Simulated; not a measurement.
With DFT-r²SCAN with PAW potentials, KI in the rock salt structure (Fm-3m) relaxes to a = 7.092 Å. K has 6 nearest neighbours from 3.55 Å (octahedral); I has 6 nearest neighbours from 3.55 Å (octahedral). Its formation energy from the elements is -1.71 eV/atom, with no fitted shifts.

It is gapped at this level: 4.58 eV (direct). The valence maximum lies at Γ and the conduction minimum at Γ. The screened hybrid HSE06 puts the gap at 4.94 eV. Gap from r²SCAN with spin–orbit coupling: 4.27 eV. The electron mass is 0.34 mₑ (isotropic).

The bulk modulus is 12.4 GPa. The relaxed-ion elastic constants in GPa are C11 = 30.4, C12 = 3.4, C44 = 3.9. The elastic constants imply a Debye temperature near 137 K. Perturbation theory gives ε∞ = 2.73. Letting the ions move raises it to ε0 = 5.00. Born charges are K +1.12, I -1.12 e. Without the LO–TO term the highest mode at Γ lies at 101 cm⁻¹. Bader charges are K +0.84, I -0.84 e.

Measured, for comparison: gap (eV) 6.10 [temperature not stated; as given in arXiv:cond-mat/9809176] against 4.58 (4.27 with spin–orbit coupling); HSE06 4.94; B₀ (GPa) 12.7 [0 K or low temperature; 4 K; as given in Klaus Doll, Hermann Stoll, Physical review. B, Condensed matter (1998), arXiv:cond-mat/9801031] against 12.4; ε∞ 2.65 [room temperature; 297 K; as given in H. H. Li, Journal of Physical and Chemical Reference Data (1976), doi:10.1063/1.555536] against 2.73. The calculation is for a static lattice.

Symmetry was held in the r²SCAN relaxation. The references are the lowest solids computed at this level, not always the standard phases. Spin–orbit coupling is left out wherever it is not named.

Potentials: the later of the program's two PAW sets.
